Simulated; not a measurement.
La2O3: computed property card

La₂O₃:
```cif
data_La2O3
_chemical_formula_sum 'La2 O3'
_space_group_name_H-M_alt 'P-3m1'
_space_group_IT_number 164
_space_group_name_Hall '-P 3 2"'
_cell_length_a 3.94053
_cell_length_b 3.94053
_cell_length_c 6.18801
_cell_angle_alpha 90.000
_cell_angle_beta 90.000
_cell_angle_gamma 120.000
loop_
_atom_site_label
_atom_site_type_symbol
_atom_site_symmetry_multiplicity
_atom_site_Wyckoff_symbol
_atom_site_fract_x
_atom_site_fract_y
_atom_site_fract_z
_atom_site_occupancy
La1 La 2 d 0.33333 0.66667 0.24737 1
O1 O 2 d 0.66667 0.33333 0.35469 1
O2 O 1 a 0.00000 0.00000 0.00000 1
```

Space group P-3m1 (No. 164), La2O3 or Ni2Al3 type; conventional cell a = b = 3.9405 Å, c = 6.1880 Å, α = β = 90.00°, γ = 120.00°.

Method: DFT-PBE with PAW potentials. Geometry: relaxed at this level of theory. Other levels are named where they apply.

**Cell and energy**

| Item | Value |
|---|---|
| Volume per atom | 16.64 Å³ |
| Density | 6.50 g/cm³ |
| Formation energy from the elements (no fitted shifts) | -3.38 eV/atom |

**Electronic structure**

| Item | Result |
|---|---|
| Band gap | 3.83 eV (indirect) |
| Valence-band maximum | on the H–A line, 26 % of the way from H |
| Conduction-band minimum | at M (3 equivalent valleys) |
| Smallest direct gap on the standard path | 3.97 eV |
| Electron effective mass | 0.74, 2.4, 4.5 mₑ (principal values) |
| Electron effective mass with spin–orbit coupling | 0.74, 2.4, 4.4 mₑ (principal values) |
| Hole effective mass | 1.3, 1.4, 5.0 mₑ (principal values) |
| Hole effective mass with spin–orbit coupling | 1.1, 3.0, 4.5 mₑ (principal values) |
| Gap with spin–orbit coupling | 3.82 eV |

**Mechanics**

| Quantity | Value |
|---|---|
| Bulk modulus (Birch–Murnaghan fit) | 108 GPa |
| Pressure derivative B′ | 3.7 |

Measured values beside these (the calculation is for a static lattice, so differences also hold thermal and zero-point effects unless the basis says static lattice):

```tsv
quantity	measured	PBE	basis and source
gap (eV)	5.50	3.83 (3.82 with spin–orbit coupling)	optical gap; temperature not stated; phase assumed; as given in arXiv:1208.0503
a (Å)	3.934	3.941	room temperature; 300 K; as given in Juan A. Santana, Jaron T. Krogel, Paul R. C. Kent et al., The Journal of Chemical Physics (2016), arXiv:1608.06321
c (Å)	6.130	6.188	temperature not stated; as given in arXiv:1107.4261
B₀ (GPa)	113	108	room temperature; 300 K; as given in Juan A. Santana, Jaron T. Krogel, Paul R. C. Kent et al., The Journal of Chemical Physics (2016), arXiv:1608.06321
ΔH_f (eV/atom)	-3.72	-3.38	room temperature; 298 K; as given in Yubo Zhang, Daniil A. Kitchaev, Julia Yang et al., npj Computational Materials (2018), doi:10.1038/s41524-018-0065-z
```

The cell was relaxed with PBE under the symmetry of its start. The references are the lowest solids computed at this level, not always the standard phases (solids in place of the gases). Scalar-relativistic: spin–orbit coupling is off unless named, which matters more the heavier the elements.

Potentials: the earlier of the program's two PAW sets.
